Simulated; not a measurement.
# CH5 (doublet): PBE, r2SCAN, PBE0, B3LYP, r2SCANh, CAM-B3LYP, wB97M-V, B2PLYP over a scan of the distance H1–H2 along a hydrogen transfer, 6-31G, part 2 of 3

Gaussian basis; 6-31G, all electrons in the functionals, frozen cores in the correlation of double hybrids and RPA.

### 14 B3LYP, 0.745 Å

File in.yaml:

```yaml
crystal:
  periodic: [false, false, false]
  atoms:
    - {symbol: H, position_ang: [-2.140888, 0.000000, 0.000000]}
    - {symbol: H, position_ang: [-1.395888, 0.000000, 0.000000]}
    - {symbol: C, position_ang: [0.237112, 0.000000, 0.000000]}
    - {symbol: H, position_ang: [0.237112, -1.080023, 0.000000]}
    - {symbol: H, position_ang: [0.237112, 0.540011, 0.935327]}
    - {symbol: H, position_ang: [0.237112, 0.540012, -0.935327]}
basis:
  gaussian: {orbitals: 6-31G}
magnetization: {spin_polarized: true, initial_magnetization: 1}
hamiltonian: {xc: {name: B3LYP}}
```

Started as:

```bash
$ dft run in.yaml --threads 1 --pin off --events-out ev --progress --plain --max-ram 2393MiB
```

What it wrote, cut to the lines that bear on the results:

```text
Functional definition: B3LYP
  name "B3LYP"
  cite "Stephens, Devlin, Chabalowski & Frisch, J. Phys. Chem. 98, 11623 (1994) doi:10.1021/j100096a001"
  cite "Becke, Phys. Rev. A 38, 3098 (1988) doi:10.1103/PhysRevA.38.3098"
  cite "Lee, Yang & Parr, Phys. Rev. B 37, 785 (1988) doi:10.1103/PhysRevB.37.785"
  cite "Vosko, Wilk & Nusair, Can. J. Phys. 58, 1200 (1980) doi:10.1139/p80-159"
[...]
287 factors; integrals over basis functions are off by at most 1.0e-3 eV
[...]
mean field -1115.47039604 eV, -40.9927809616 hartree, gradient 2.6e-5 eV, S^2 0.755311; 0 other end points of the search recorded, 0 dependent functions left out
reference -1115.47054059 eV, -40.9927862736 hartree; 6, 5 occupied and 13, 14 virtual orbitals, 287 factors
Total energy: -1115.47054059 eV, -40.9927862736 hartree
```

It took 0.48 s on 1 thread of Arm Neoverse V1, shared host.

From the report: ⟨S²⟩ of the determinant 0.755 (pure doublet: 0.75).

### 15 B3LYP, 0.823 Å

File in.yaml:

```yaml
crystal:
  periodic: [false, false, false]
  atoms:
    - {symbol: H, position_ang: [-2.145499, 0.000000, 0.000000]}
    - {symbol: H, position_ang: [-1.322499, 0.000000, 0.000000]}
    - {symbol: C, position_ang: [0.232501, 0.000000, 0.000000]}
    - {symbol: H, position_ang: [0.232501, -1.080023, 0.000000]}
    - {symbol: H, position_ang: [0.232501, 0.540011, 0.935327]}
    - {symbol: H, position_ang: [0.232501, 0.540012, -0.935327]}
basis:
  gaussian: {orbitals: 6-31G}
magnetization: {spin_polarized: true, initial_magnetization: 1}
hamiltonian: {xc: {name: B3LYP}}
```

Same command.

What it wrote, cut to the lines that bear on the results:

```text
Functional definition: B3LYP
  name "B3LYP"
  cite "Stephens, Devlin, Chabalowski & Frisch, J. Phys. Chem. 98, 11623 (1994) doi:10.1021/j100096a001"
  cite "Becke, Phys. Rev. A 38, 3098 (1988) doi:10.1103/PhysRevA.38.3098"
  cite "Lee, Yang & Parr, Phys. Rev. B 37, 785 (1988) doi:10.1103/PhysRevB.37.785"
  cite "Vosko, Wilk & Nusair, Can. J. Phys. 58, 1200 (1980) doi:10.1139/p80-159"
[...]
287 factors; integrals over basis functions are off by at most 8.6e-4 eV
[...]
mean field -1115.42147388 eV, -40.9909831051 hartree, gradient 3.3e-5 eV, S^2 0.757048; 0 other end points of the search recorded, 0 dependent functions left out
reference -1115.42162194 eV, -40.9909885463 hartree; 6, 5 occupied and 13, 14 virtual orbitals, 287 factors
Total energy: -1115.42162194 eV, -40.9909885463 hartree
```

Wall time 0.48 s (1 thread of Arm Neoverse V1, shared host).

From the report: ⟨S²⟩ of the determinant 0.757 (pure doublet: 0.75).

From 0.745 Å: +0.049 eV.

### 16 B3LYP, 0.900 Å

File in.yaml:

```yaml
crystal:
  periodic: [false, false, false]
  atoms:
    - {symbol: H, position_ang: [-2.150051, 0.000000, 0.000000]}
    - {symbol: H, position_ang: [-1.250051, 0.000000, 0.000000]}
    - {symbol: C, position_ang: [0.227949, 0.000000, 0.000000]}
    - {symbol: H, position_ang: [0.227949, -1.080023, 0.000000]}
    - {symbol: H, position_ang: [0.227949, 0.540011, 0.935327]}
    - {symbol: H, position_ang: [0.227949, 0.540012, -0.935327]}
basis:
  gaussian: {orbitals: 6-31G}
magnetization: {spin_polarized: true, initial_magnetization: 1}
hamiltonian: {xc: {name: B3LYP}}
```

The command is unchanged.

What it wrote, cut to the lines that bear on the results:

```text
Functional definition: B3LYP
  name "B3LYP"
  cite "Stephens, Devlin, Chabalowski & Frisch, J. Phys. Chem. 98, 11623 (1994) doi:10.1021/j100096a001"
  cite "Becke, Phys. Rev. A 38, 3098 (1988) doi:10.1103/PhysRevA.38.3098"
  cite "Lee, Yang & Parr, Phys. Rev. B 37, 785 (1988) doi:10.1103/PhysRevB.37.785"
  cite "Vosko, Wilk & Nusair, Can. J. Phys. 58, 1200 (1980) doi:10.1139/p80-159"
[...]
287 factors; integrals over basis functions are off by at most 7.1e-4 eV
[...]
mean field -1115.29893052 eV, -40.9864797199 hartree, gradient 4.8e-5 eV, S^2 0.759256; 0 other end points of the search recorded, 0 dependent functions left out
reference -1115.29908209 eV, -40.9864852901 hartree; 6, 5 occupied and 13, 14 virtual orbitals, 287 factors
Total energy: -1115.29908209 eV, -40.9864852901 hartree
```

It took 0.51 s on 1 thread of Arm Neoverse V1, shared host.

From the report: ⟨S²⟩ of the determinant 0.759 (pure doublet: 0.75).

From 0.745 Å: +0.171 eV.

### 17 B3LYP, 0.978 Å

File in.yaml:

```yaml
crystal:
  periodic: [false, false, false]
  atoms:
    - {symbol: H, position_ang: [-2.154662, 0.000000, 0.000000]}
    - {symbol: H, position_ang: [-1.176662, 0.000000, 0.000000]}
    - {symbol: C, position_ang: [0.223338, 0.000000, 0.000000]}
    - {symbol: H, position_ang: [0.223338, -1.080023, 0.000000]}
    - {symbol: H, position_ang: [0.223338, 0.540011, 0.935327]}
    - {symbol: H, position_ang: [0.223338, 0.540012, -0.935327]}
basis:
  gaussian: {orbitals: 6-31G}
magnetization: {spin_polarized: true, initial_magnetization: 1}
hamiltonian: {xc: {name: B3LYP}}
```

Same command.

What it wrote, cut to the lines that bear on the results:

```text
Functional definition: B3LYP
  name "B3LYP"
  cite "Stephens, Devlin, Chabalowski & Frisch, J. Phys. Chem. 98, 11623 (1994) doi:10.1021/j100096a001"
  cite "Becke, Phys. Rev. A 38, 3098 (1988) doi:10.1103/PhysRevA.38.3098"
  cite "Lee, Yang & Parr, Phys. Rev. B 37, 785 (1988) doi:10.1103/PhysRevB.37.785"
  cite "Vosko, Wilk & Nusair, Can. J. Phys. 58, 1200 (1980) doi:10.1139/p80-159"
[...]
287 factors; integrals over basis functions are off by at most 6.0e-4 eV
[...]
mean field -1115.16960322 eV, -40.9817270294 hartree, gradient 5.3e-5 eV, S^2 0.760947; 0 other end points of the search recorded, 0 dependent functions left out
reference -1115.16975764 eV, -40.9817327041 hartree; 6, 5 occupied and 13, 14 virtual orbitals, 287 factors
Total energy: -1115.16975764 eV, -40.9817327041 hartree
```

Run time: 0.48 s. Hardware: 1 thread of Arm Neoverse V1, shared host.

From the report: ⟨S²⟩ of the determinant 0.761 (pure doublet: 0.75).

From 0.745 Å: +0.301 eV.

### 18 r2SCANh, 0.745 Å

File in.yaml:

```yaml
crystal:
  periodic: [false, false, false]
  atoms:
    - {symbol: H, position_ang: [-2.140888, 0.000000, 0.000000]}
    - {symbol: H, position_ang: [-1.395888, 0.000000, 0.000000]}
    - {symbol: C, position_ang: [0.237112, 0.000000, 0.000000]}
    - {symbol: H, position_ang: [0.237112, -1.080023, 0.000000]}
    - {symbol: H, position_ang: [0.237112, 0.540011, 0.935327]}
    - {symbol: H, position_ang: [0.237112, 0.540012, -0.935327]}
basis:
  gaussian: {orbitals: 6-31G}
magnetization: {spin_polarized: true, initial_magnetization: 1}
hamiltonian: {xc: {name: r2SCANh}}
```

The command is unchanged.

What it wrote, cut to the lines that bear on the results:

```text
Functional definition: r2SCANh
  name "r2SCANh"
  cite "Bursch, Neugebauer, Ehlert & Grimme, J. Chem. Phys. 156, 134105 (2022) doi:10.1063/5.0086040"
  cite "Furness, Kaplan, Ning, Perdew & Sun, J. Phys. Chem. Lett. 11, 8208 (2020) doi:10.1021/acs.jpclett.0c02405"
  cite "Furness, Kaplan, Ning, Perdew & Sun, J. Phys. Chem. Lett. 11, 9248 (2020) doi:10.1021/acs.jpclett.0c03077"
  parent r2scan
[...]
287 factors; integrals over basis functions are off by at most 1.0e-3 eV
[...]
mean field -1114.38853491 eV, -40.9530232982 hartree, gradient 1.4e-5 eV, S^2 0.758415; 0 other end points of the search recorded, 0 dependent functions left out
reference -1114.38853979 eV, -40.9530234777 hartree; 6, 5 occupied and 13, 14 virtual orbitals, 287 factors
Total energy: -1114.38853979 eV, -40.9530234777 hartree
```

It took 1.1 s on 1 thread of Arm Neoverse V1, shared host.

From the report: ⟨S²⟩ of the determinant 0.758 (pure doublet: 0.75).

### 19 r2SCANh, 0.823 Å

File in.yaml:

```yaml
crystal:
  periodic: [false, false, false]
  atoms:
    - {symbol: H, position_ang: [-2.145499, 0.000000, 0.000000]}
    - {symbol: H, position_ang: [-1.322499, 0.000000, 0.000000]}
    - {symbol: C, position_ang: [0.232501, 0.000000, 0.000000]}
    - {symbol: H, position_ang: [0.232501, -1.080023, 0.000000]}
    - {symbol: H, position_ang: [0.232501, 0.540011, 0.935327]}
    - {symbol: H, position_ang: [0.232501, 0.540012, -0.935327]}
basis:
  gaussian: {orbitals: 6-31G}
magnetization: {spin_polarized: true, initial_magnetization: 1}
hamiltonian: {xc: {name: r2SCANh}}
```

Same command.

What it wrote, cut to the lines that bear on the results:

```text
Functional definition: r2SCANh
  name "r2SCANh"
  cite "Bursch, Neugebauer, Ehlert & Grimme, J. Chem. Phys. 156, 134105 (2022) doi:10.1063/5.0086040"
  cite "Furness, Kaplan, Ning, Perdew & Sun, J. Phys. Chem. Lett. 11, 8208 (2020) doi:10.1021/acs.jpclett.0c02405"
  cite "Furness, Kaplan, Ning, Perdew & Sun, J. Phys. Chem. Lett. 11, 9248 (2020) doi:10.1021/acs.jpclett.0c03077"
  parent r2scan
[...]
287 factors; integrals over basis functions are off by at most 8.6e-4 eV
[...]
mean field -1114.34121498 eV, -40.9512843228 hartree, gradient 6.9e-5 eV, S^2 0.761040; 0 other end points of the search recorded, 0 dependent functions left out
reference -1114.34121984 eV, -40.9512845016 hartree; 6, 5 occupied and 13, 14 virtual orbitals, 287 factors
Total energy: -1114.34121984 eV, -40.9512845016 hartree
```

Run time: 1 s. Hardware: 1 thread of Arm Neoverse V1, shared host.

From the report: ⟨S²⟩ of the determinant 0.761 (pure doublet: 0.75).

From 0.745 Å: +0.047 eV.

### 20 r2SCANh, 0.900 Å

File in.yaml:

```yaml
crystal:
  periodic: [false, false, false]
  atoms:
    - {symbol: H, position_ang: [-2.150051, 0.000000, 0.000000]}
    - {symbol: H, position_ang: [-1.250051, 0.000000, 0.000000]}
    - {symbol: C, position_ang: [0.227949, 0.000000, 0.000000]}
    - {symbol: H, position_ang: [0.227949, -1.080023, 0.000000]}
    - {symbol: H, position_ang: [0.227949, 0.540011, 0.935327]}
    - {symbol: H, position_ang: [0.227949, 0.540012, -0.935327]}
basis:
  gaussian: {orbitals: 6-31G}
magnetization: {spin_polarized: true, initial_magnetization: 1}
hamiltonian: {xc: {name: r2SCANh}}
```

The command is unchanged.

What it wrote, cut to the lines that bear on the results:

```text
Functional definition: r2SCANh
  name "r2SCANh"
  cite "Bursch, Neugebauer, Ehlert & Grimme, J. Chem. Phys. 156, 134105 (2022) doi:10.1063/5.0086040"
  cite "Furness, Kaplan, Ning, Perdew & Sun, J. Phys. Chem. Lett. 11, 8208 (2020) doi:10.1021/acs.jpclett.0c02405"
  cite "Furness, Kaplan, Ning, Perdew & Sun, J. Phys. Chem. Lett. 11, 9248 (2020) doi:10.1021/acs.jpclett.0c03077"
  parent r2scan
[...]
287 factors; integrals over basis functions are off by at most 7.1e-4 eV
[...]
mean field -1114.22075732 eV, -40.9468575855 hartree, gradient 4.0e-5 eV, S^2 0.764444; 0 other end points of the search recorded, 0 dependent functions left out
reference -1114.22076220 eV, -40.9468577648 hartree; 6, 5 occupied and 13, 14 virtual orbitals, 287 factors
Total energy: -1114.22076220 eV, -40.9468577648 hartree
```

It took 1.1 s on 1 thread of Arm Neoverse V1, shared host.

From the report: ⟨S²⟩ of the determinant 0.764 (pure doublet: 0.75).

From 0.745 Å: +0.168 eV.

### 21 r2SCANh, 0.978 Å

File in.yaml:

```yaml
crystal:
  periodic: [false, false, false]
  atoms:
    - {symbol: H, position_ang: [-2.154662, 0.000000, 0.000000]}
    - {symbol: H, position_ang: [-1.176662, 0.000000, 0.000000]}
    - {symbol: C, position_ang: [0.223338, 0.000000, 0.000000]}
    - {symbol: H, position_ang: [0.223338, -1.080023, 0.000000]}
    - {symbol: H, position_ang: [0.223338, 0.540011, 0.935327]}
    - {symbol: H, position_ang: [0.223338, 0.540012, -0.935327]}
basis:
  gaussian: {orbitals: 6-31G}
magnetization: {spin_polarized: true, initial_magnetization: 1}
hamiltonian: {xc: {name: r2SCANh}}
```

The command is unchanged.

What it wrote, cut to the lines that bear on the results:

```text
Functional definition: r2SCANh
  name "r2SCANh"
  cite "Bursch, Neugebauer, Ehlert & Grimme, J. Chem. Phys. 156, 134105 (2022) doi:10.1063/5.0086040"
  cite "Furness, Kaplan, Ning, Perdew & Sun, J. Phys. Chem. Lett. 11, 8208 (2020) doi:10.1021/acs.jpclett.0c02405"
  cite "Furness, Kaplan, Ning, Perdew & Sun, J. Phys. Chem. Lett. 11, 9248 (2020) doi:10.1021/acs.jpclett.0c03077"
  parent r2scan
[...]
287 factors; integrals over basis functions are off by at most 6.0e-4 eV
[...]
mean field -1114.09405547 eV, -40.9422013784 hartree, gradient 1.5e-5 eV, S^2 0.767137; 0 other end points of the search recorded, 0 dependent functions left out
reference -1114.09406040 eV, -40.9422015598 hartree; 6, 5 occupied and 13, 14 virtual orbitals, 287 factors
Total energy: -1114.09406040 eV, -40.9422015598 hartree
```

It took 1.1 s on 1 thread of Arm Neoverse V1, shared host.

From the report: ⟨S²⟩ of the determinant 0.767 (pure doublet: 0.75).

From 0.745 Å: +0.294 eV.

### 22 CAM-B3LYP, 0.745 Å

File in.yaml:

```yaml
crystal:
  periodic: [false, false, false]
  atoms:
    - {symbol: H, position_ang: [-2.140888, 0.000000, 0.000000]}
    - {symbol: H, position_ang: [-1.395888, 0.000000, 0.000000]}
    - {symbol: C, position_ang: [0.237112, 0.000000, 0.000000]}
    - {symbol: H, position_ang: [0.237112, -1.080023, 0.000000]}
    - {symbol: H, position_ang: [0.237112, 0.540011, 0.935327]}
    - {symbol: H, position_ang: [0.237112, 0.540012, -0.935327]}
basis:
  gaussian: {orbitals: 6-31G}
magnetization: {spin_polarized: true, initial_magnetization: 1}
hamiltonian: {xc: {name: CAM-B3LYP}}
```

Launched as before.

What it wrote, cut to the lines that bear on the results:

```text
Functional definition: CAM-B3LYP
  name "CAM-B3LYP"
  cite "Yanai, Tew & Handy, Chem. Phys. Lett. 393, 51 (2004) doi:10.1016/j.cplett.2004.06.011"
  cite "Iikura, Tsuneda, Yanai & Hirao, J. Chem. Phys. 115, 3540 (2001) doi:10.1063/1.1383587"
  cite "Becke, Phys. Rev. A 38, 3098 (1988) doi:10.1103/PhysRevA.38.3098"
  cite "Lee, Yang & Parr, Phys. Rev. B 37, 785 (1988) doi:10.1103/PhysRevB.37.785"
[...]
287 factors; integrals over basis functions are off by at most 1.0e-3 eV
129 factors; integrals over basis functions are off by at most 1.0e-5 eV
[...]
mean field -1114.37628080 eV, -40.9525729681 hartree, gradient 5.9e-5 eV, S^2 0.756415; 0 other end points of the search recorded, 0 dependent functions left out
reference -1114.37635081 eV, -40.9525755410 hartree; 6, 5 occupied and 13, 14 virtual orbitals, 287 factors
Total energy: -1114.37635081 eV, -40.9525755410 hartree
```

Wall time 0.57 s (1 thread of Arm Neoverse V1, shared host).

From the report: ⟨S²⟩ of the determinant 0.756 (pure doublet: 0.75).

### 23 CAM-B3LYP, 0.823 Å

File in.yaml:

```yaml
crystal:
  periodic: [false, false, false]
  atoms:
    - {symbol: H, position_ang: [-2.145499, 0.000000, 0.000000]}
    - {symbol: H, position_ang: [-1.322499, 0.000000, 0.000000]}
    - {symbol: C, position_ang: [0.232501, 0.000000, 0.000000]}
    - {symbol: H, position_ang: [0.232501, -1.080023, 0.000000]}
    - {symbol: H, position_ang: [0.232501, 0.540011, 0.935327]}
    - {symbol: H, position_ang: [0.232501, 0.540012, -0.935327]}
basis:
  gaussian: {orbitals: 6-31G}
magnetization: {spin_polarized: true, initial_magnetization: 1}
hamiltonian: {xc: {name: CAM-B3LYP}}
```

The command is unchanged.

What it wrote, cut to the lines that bear on the results:

```text
Functional definition: CAM-B3LYP
  name "CAM-B3LYP"
  cite "Yanai, Tew & Handy, Chem. Phys. Lett. 393, 51 (2004) doi:10.1016/j.cplett.2004.06.011"
  cite "Iikura, Tsuneda, Yanai & Hirao, J. Chem. Phys. 115, 3540 (2001) doi:10.1063/1.1383587"
  cite "Becke, Phys. Rev. A 38, 3098 (1988) doi:10.1103/PhysRevA.38.3098"
  cite "Lee, Yang & Parr, Phys. Rev. B 37, 785 (1988) doi:10.1103/PhysRevB.37.785"
[...]
287 factors; integrals over basis functions are off by at most 8.6e-4 eV
129 factors; integrals over basis functions are off by at most 9.1e-6 eV
[...]
mean field -1114.32105907 eV, -40.9505436068 hartree, gradient 5.3e-5 eV, S^2 0.759065; 0 other end points of the search recorded, 0 dependent functions left out
reference -1114.32113074 eV, -40.9505462408 hartree; 6, 5 occupied and 13, 14 virtual orbitals, 287 factors
Total energy: -1114.32113074 eV, -40.9505462408 hartree
```

Wall time 0.57 s (1 thread of Arm Neoverse V1, shared host).

From the report: ⟨S²⟩ of the determinant 0.759 (pure doublet: 0.75).

From 0.745 Å: +0.055 eV.

### 24 CAM-B3LYP, 0.900 Å

File in.yaml:

```yaml
crystal:
  periodic: [false, false, false]
  atoms:
    - {symbol: H, position_ang: [-2.150051, 0.000000, 0.000000]}
    - {symbol: H, position_ang: [-1.250051, 0.000000, 0.000000]}
    - {symbol: C, position_ang: [0.227949, 0.000000, 0.000000]}
    - {symbol: H, position_ang: [0.227949, -1.080023, 0.000000]}
    - {symbol: H, position_ang: [0.227949, 0.540011, 0.935327]}
    - {symbol: H, position_ang: [0.227949, 0.540012, -0.935327]}
basis:
  gaussian: {orbitals: 6-31G}
magnetization: {spin_polarized: true, initial_magnetization: 1}
hamiltonian: {xc: {name: CAM-B3LYP}}
```

Launched as before.

What it wrote, cut to the lines that bear on the results:

```text
Functional definition: CAM-B3LYP
  name "CAM-B3LYP"
  cite "Yanai, Tew & Handy, Chem. Phys. Lett. 393, 51 (2004) doi:10.1016/j.cplett.2004.06.011"
  cite "Iikura, Tsuneda, Yanai & Hirao, J. Chem. Phys. 115, 3540 (2001) doi:10.1063/1.1383587"
  cite "Becke, Phys. Rev. A 38, 3098 (1988) doi:10.1103/PhysRevA.38.3098"
  cite "Lee, Yang & Parr, Phys. Rev. B 37, 785 (1988) doi:10.1103/PhysRevB.37.785"
[...]
287 factors; integrals over basis functions are off by at most 7.1e-4 eV
129 factors; integrals over basis functions are off by at most 8.0e-6 eV
[...]
mean field -1114.19037943 eV, -40.9457412187 hartree, gradient 4.6e-5 eV, S^2 0.762591; 0 other end points of the search recorded, 0 dependent functions left out
reference -1114.19045287 eV, -40.9457439175 hartree; 6, 5 occupied and 13, 14 virtual orbitals, 287 factors
Total energy: -1114.19045287 eV, -40.9457439175 hartree
```

Run time: 0.6 s. Hardware: 1 thread of Arm Neoverse V1, shared host.

From the report: ⟨S²⟩ of the determinant 0.763 (pure doublet: 0.75).

From 0.745 Å: +0.186 eV.

### 25 CAM-B3LYP, 0.978 Å

File in.yaml:

```yaml
crystal:
  periodic: [false, false, false]
  atoms:
    - {symbol: H, position_ang: [-2.154662, 0.000000, 0.000000]}
    - {symbol: H, position_ang: [-1.176662, 0.000000, 0.000000]}
    - {symbol: C, position_ang: [0.223338, 0.000000, 0.000000]}
    - {symbol: H, position_ang: [0.223338, -1.080023, 0.000000]}
    - {symbol: H, position_ang: [0.223338, 0.540011, 0.935327]}
    - {symbol: H, position_ang: [0.223338, 0.540012, -0.935327]}
basis:
  gaussian: {orbitals: 6-31G}
magnetization: {spin_polarized: true, initial_magnetization: 1}
hamiltonian: {xc: {name: CAM-B3LYP}}
```

Same command.

What it wrote, cut to the lines that bear on the results:

```text
Functional definition: CAM-B3LYP
  name "CAM-B3LYP"
  cite "Yanai, Tew & Handy, Chem. Phys. Lett. 393, 51 (2004) doi:10.1016/j.cplett.2004.06.011"
  cite "Iikura, Tsuneda, Yanai & Hirao, J. Chem. Phys. 115, 3540 (2001) doi:10.1063/1.1383587"
  cite "Becke, Phys. Rev. A 38, 3098 (1988) doi:10.1103/PhysRevA.38.3098"
  cite "Lee, Yang & Parr, Phys. Rev. B 37, 785 (1988) doi:10.1103/PhysRevB.37.785"
[...]
287 factors; integrals over basis functions are off by at most 6.0e-4 eV
129 factors; integrals over basis functions are off by at most 7.0e-6 eV
[...]
mean field -1114.05535419 eV, -40.9407791327 hartree, gradient 4.7e-5 eV, S^2 0.765491; 0 other end points of the search recorded, 0 dependent functions left out
reference -1114.05542912 eV, -40.9407818862 hartree; 6, 5 occupied and 13, 14 virtual orbitals, 287 factors
Total energy: -1114.05542912 eV, -40.9407818862 hartree
```

Run time: 0.57 s. Hardware: 1 thread of Arm Neoverse V1, shared host.

From the report: ⟨S²⟩ of the determinant 0.765 (pure doublet: 0.75).

From 0.745 Å: +0.321 eV.

### 26 wB97M-V, 0.745 Å

File in.yaml:

```yaml
crystal:
  periodic: [false, false, false]
  atoms:
    - {symbol: H, position_ang: [-2.140888, 0.000000, 0.000000]}
    - {symbol: H, position_ang: [-1.395888, 0.000000, 0.000000]}
    - {symbol: C, position_ang: [0.237112, 0.000000, 0.000000]}
    - {symbol: H, position_ang: [0.237112, -1.080023, 0.000000]}
    - {symbol: H, position_ang: [0.237112, 0.540011, 0.935327]}
    - {symbol: H, position_ang: [0.237112, 0.540012, -0.935327]}
basis:
  gaussian: {orbitals: 6-31G}
magnetization: {spin_polarized: true, initial_magnetization: 1}
hamiltonian: {xc: {name: wB97M-V}}
output: {orbitals: {seedname: orbitals}}
```

Launched as before.

What it wrote, cut to the lines that bear on the results:

```text
Functional definition: wB97M-V
  name "wB97M-V"
  cite "Mardirossian & Head-Gordon, J. Chem. Phys. 144, 214110 (2016) doi:10.1063/1.4952647"
  cite "Becke, J. Chem. Phys. 107, 8554 (1997) doi:10.1063/1.475007"
  cite "Vydrov & Van Voorhis, J. Chem. Phys. 133, 244103 (2010) doi:10.1063/1.3521275"
  # Of w^i u^j: cxij and so on, Table III.
[...]
  gx(w, u) = 1 - cx + cx01*u + cx10*w
[...]
287 factors; integrals over basis functions are off by at most 1.0e-3 eV
104 factors; integrals over basis functions are off by at most 3.9e-6 eV
[...]
mean field -1113.82108749 eV, -40.9321699901 hartree, gradient 8.1e-5 eV, S^2 0.754734; 0 other end points of the search recorded, 0 dependent functions left out
reference -1113.82110856 eV, -40.9321707646 hartree; 6, 5 occupied and 13, 14 virtual orbitals, 287 factors
Total energy: -1113.82110856 eV, -40.9321707646 hartree
```

It took 2.1 s on 1 thread of Arm Neoverse V1, shared host.

From the report: ⟨S²⟩ of the determinant 0.755 (pure doublet: 0.75).

(Continued in part 3 of 3.)
